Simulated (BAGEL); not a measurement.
# B3LYP/6-31G(d) (density fitting with cc-pvqz-jkfit, spherical functions) run of C4H6 (SMILES CC1=CC1)

What is the energy change on altering one bond length of C4H6 at B3LYP/6-31G* (density fitting with cc-pvqz-jkfit, spherical functions)? 

The results are computed with BAGEL 1.2.2.

2 further runs of the same task are left out: 2 set aside as unsound or not needed. Runs told in other sessions of the task aren't counted.

**Experimental background.**

From NIST CCCBDB, for the gas: dipole moment 0.84 D.

The runs below are set against these values where they give the same quantity.

### Step 1. The system as given

The species is C4H6 (10 atoms), meant as a singlet with charge 0. SMILES: `CC1=CC1`. The shape is that of a PBE0-D4/def2-TZVP optimisation.

Bond lengths: C1–C2 1.466 Å, C2–C3 1.289 Å, C2–C4 1.499 Å, C3–C4 1.499 Å, C1–H5 1.091 Å, C1–H6 1.094 Å, C1–H7 1.094 Å, C3–H8 1.077 Å, C4–H9 1.092 Å, C4–H10 1.092 Å. Some angles: C1–C2–C3 152.0°, C1–C2–C4 143.5°, C3–C2–C4 64.5°, C2–C3–C4 64.5°, C2–C4–C3 50.9°, C2–C1–H5 111.7°, C2–C1–H6 110.4°, C2–C1–H7 110.4°, C2–C3–H8 150.2°, C4–C3–H8 145.2°.

### Step 2. A single-point energy at B3LYP/6-31G(d) (density fitting with cc-pvqz-jkfit, spherical functions)

File job.json:

```json
{ "bagel" : [

{
  "title" : "molecule",
  "basis" : "6-31gs.json",
  "df_basis" : "cc-pvqz-jkfit",
  "angstrom" : true,
  "geometry" : [
    { "atom" : "C", "xyz" : [   -1.052000,    0.764450,   -0.696000 ] },
    { "atom" : "C", "xyz" : [   -0.077490,   -0.131870,   -0.065620 ] },
    { "atom" : "C", "xyz" : [    0.394240,   -1.304990,    0.184780 ] },
    { "atom" : "C", "xyz" : [    1.141980,   -0.163730,    0.805090 ] },
    { "atom" : "H", "xyz" : [   -1.795560,    0.210480,   -1.271520 ] },
    { "atom" : "H", "xyz" : [   -1.567100,    1.360960,    0.062940 ] },
    { "atom" : "H", "xyz" : [   -0.545630,    1.469970,   -1.361510 ] },
    { "atom" : "H", "xyz" : [    0.347530,   -2.374650,    0.071740 ] },
    { "atom" : "H", "xyz" : [    1.046760,    0.029530,    1.875710 ] },
    { "atom" : "H", "xyz" : [    2.107280,    0.139860,    0.394370 ] }
  ]
},
{
  "title" : "ks",
  "xc_func" : "b3lyp"
},
{
  "title" : "print",
  "file" : "orbitals.molden",
  "orbitals" : true
}

]}
```

The basis set 6-31G* is read from a file made from the Basis Set Exchange's data (not shown).

Started as:

```bash
BAGEL_NUM_THREADS=1 BAGEL job.json > job.out
```

The program printed:

```text
* using 1 threads per process

  ===============================================================
  ===============================================================

  *** Geometry ***

  { "atom" : "C", "xyz" : [     -1.987992,      1.444601,     -1.315249 ] },
  { "atom" : "C", "xyz" : [     -0.146435,     -0.249198,     -0.124004 ] },
  { "atom" : "C", "xyz" : [      0.745006,     -2.466074,      0.349184 ] },
  { "atom" : "C", "xyz" : [      2.158029,     -0.309405,      1.521400 ] },
  { "atom" : "H", "xyz" : [     -3.393117,      0.397750,     -2.402825 ] },
  { "atom" : "H", "xyz" : [     -2.961390,      2.571842,      0.118939 ] },
  { "atom" : "H", "xyz" : [     -1.031091,      2.777841,     -2.572881 ] },
  { "atom" : "H", "xyz" : [      0.656737,     -4.487438,      0.135569 ] },
  { "atom" : "H", "xyz" : [      1.978090,      0.055804,      3.544578 ] },
  { "atom" : "H", "xyz" : [      3.982182,      0.264297,      0.745251 ] },

  Number of auxiliary basis functions:      730

  Since a DF basis is specified, we compute 2- and 3-index integrals:
    o Being stored without compression. Storage requirement is 0.027 GB

  Number of basis functions:       68
  Number of electrons      :       30

    * METHOD: MOLECULE                             0.55

  *** Kohn-Sham DFT ***

    * Removing 18585 points whose weight is below 1.00e-10
    * Grid points: 130475

  === Nuclear Repulsion ===
   108.7347704918

       - DIIS with orbital gradients will be used.

  === KS iteration (b3lyp / 6-31gs.json) ===
      0       -120.09467620          0.18940959           0.32
      1       -115.49036353          0.16188729           0.30
      2       -118.19814742          0.20135383           0.30
      3       -143.47145717          0.11032622           0.31
      4       -155.32124119          0.04277027           0.31
      5       -155.60732049          0.03287386           0.30
      6       -155.75325629          0.02400833           0.30
      7       -155.87976245          0.01379668           0.30
      8       -155.93978966          0.00219385           0.31
      9       -155.94118214          0.00044377           0.30
     10       -155.94118864          0.00045137           0.31
     11       -155.94124722          0.00003566           0.31
     12       -155.94124766          0.00000953           0.30
     13       -155.94124768          0.00000399           0.30
     14       -155.94124768          0.00000123           0.30
     15       -155.94124769          0.00000046           0.30
     16       -155.94124769          0.00000034           0.30
     17       -155.94124769          0.00000003           0.31
     18       -155.94124769          0.00000001           0.31
    * SCF iteration converged.

    * Permanent dipole moment:
           (    0.285416,    -0.068508,     0.198957) a.u.

    * METHOD: KS                                   6.44

    * METHOD: PRINT                                0.01

  ===============================================================
```

Run time: 7.2 s. Hardware: 1 thread of Arm Neoverse V1, shared host; peak memory 0.41 GiB.

### Step 3. The distorted shape

File input.json:

```json
{ "bagel" : [

{
  "title" : "molecule",
  "basis" : "6-31gs.json",
  "df_basis" : "cc-pvqz-jkfit",
  "angstrom" : true,
  "geometry" : [
    { "atom" : "C", "xyz" : [      -1.341574,       0.673378,      -0.572791 ] },
    { "atom" : "C", "xyz" : [      -0.367064,      -0.222942,       0.057589 ] },
    { "atom" : "C", "xyz" : [       0.104666,      -1.396062,       0.307989 ] },
    { "atom" : "C", "xyz" : [       0.852406,      -0.254802,       0.928299 ] },
    { "atom" : "H", "xyz" : [      -2.085134,       0.119408,      -1.148311 ] },
    { "atom" : "H", "xyz" : [      -1.856674,       1.269888,       0.186149 ] },
    { "atom" : "H", "xyz" : [      -0.835204,       1.378898,      -1.238301 ] },
    { "atom" : "H", "xyz" : [       0.057956,      -2.465722,       0.194949 ] },
    { "atom" : "H", "xyz" : [       0.757186,      -0.061542,       1.998919 ] },
    { "atom" : "H", "xyz" : [       2.107280,       0.139860,       0.394370 ] }
  ]
},

{
  "title" : "ks",
  "xc_func" : "b3lyp"
},

{
  "title" : "print",
  "file" : "orbitals.molden",
  "orbitals" : true
}

]}
```

The basis set 6-31G* is read from a file made from the Basis Set Exchange's data (not shown).

Started as:

```bash
BAGEL_NUM_THREADS=1 BAGEL input.json > input.out
```

The program printed:

```text
* using 1 threads per process

  ===============================================================
  ===============================================================

  *** Geometry ***

  { "atom" : "C", "xyz" : [     -2.535207,      1.272500,     -1.082418 ] },
  { "atom" : "C", "xyz" : [     -0.693650,     -0.421299,      0.108827 ] },
  { "atom" : "C", "xyz" : [      0.197790,     -2.638175,      0.582015 ] },
  { "atom" : "C", "xyz" : [      1.610814,     -0.481506,      1.754231 ] },
  { "atom" : "H", "xyz" : [     -3.940332,      0.225648,     -2.169993 ] },
  { "atom" : "H", "xyz" : [     -3.508605,      2.399741,      0.351771 ] },
  { "atom" : "H", "xyz" : [     -1.578307,      2.605740,     -2.340050 ] },
  { "atom" : "H", "xyz" : [      0.109521,     -4.659539,      0.368400 ] },
  { "atom" : "H", "xyz" : [      1.430874,     -0.116298,      3.777409 ] },
  { "atom" : "H", "xyz" : [      3.982182,      0.264297,      0.745251 ] },

  Number of auxiliary basis functions:      730

  Since a DF basis is specified, we compute 2- and 3-index integrals:
    o Being stored without compression. Storage requirement is 0.027 GB

  Number of basis functions:       68
  Number of electrons      :       30

    * METHOD: MOLECULE                             0.56

  *** Kohn-Sham DFT ***

    * Removing 18180 points whose weight is below 1.00e-10
    * Grid points: 130880

  === Nuclear Repulsion ===
   107.6290966813

       - DIIS with orbital gradients will be used.

  === KS iteration (b3lyp / 6-31gs.json) ===
      0       -119.90335275          0.18824747           0.35
      1       -115.25054233          0.16244637           0.33
      2       -117.45599531          0.19912220           0.34
      3       -143.73318694          0.10955246           0.33
      4       -155.21974948          0.04429024           0.33
      5       -155.51680109          0.03570061           0.33
      6       -155.66903186          0.02713694           0.32
      7       -155.83702722          0.01467872           0.33
      8       -155.90505074          0.00256548           0.33
      9       -155.90701750          0.00051476           0.33
     10       -155.90705848          0.00043743           0.33
     11       -155.90711344          0.00005761           0.33
     12       -155.90711446          0.00001615           0.33
     13       -155.90711452          0.00000465           0.33
     14       -155.90711453          0.00000169           0.34
     15       -155.90711453          0.00000056           0.33
     16       -155.90711453          0.00000037           0.33
     17       -155.90711453          0.00000003           0.33
     18       -155.90711453          0.00000001           0.33
    * SCF iteration converged.

    * Permanent dipole moment:
           (    0.523237,     0.005565,     0.170215) a.u.

    * METHOD: KS                                   7.03

    * METHOD: PRINT                                0.01

  ===============================================================
```

It took 7.8 s on 1 thread of Arm Neoverse V1, shared host; peak memory 0.42 GiB.

### Step 4. Summary of results

At B3LYP/6-31G* (density fitting with cc-pvqz-jkfit, spherical functions):

| quantity | value |
| --- | --- |
| first shape: total energy | -155.94125 Eh |
| first shape: dipole moment | 0.90 D |
| first shape: HOMO energy | -6.36 eV |
| first shape: LUMO energy | 0.85 eV |
| first shape: HOMO–LUMO gap | 7.21 eV |
| distorted shape: total energy | -155.90711 Eh |
| distorted shape: dipole moment | 1.40 D |
| distorted shape: HOMO energy | -6.34 eV |
| distorted shape: LUMO energy | 0.69 eV |
| distorted shape: HOMO–LUMO gap | 7.03 eV |
| energy change with the C4–H10 bond stretched from 1.092 to 1.420 Å | 0.929 eV |

With the C4–H10 bond stretched from 1.092 to 1.420 Å the energy rises by 0.93 eV (89.6 kJ/mol). The first shape isn't relaxed at this level, so the change isn't measured from a minimum. The measured dipole moment is 0.84 D (NIST CCCBDB); the computed value is 0.06 D (7 %) too high.
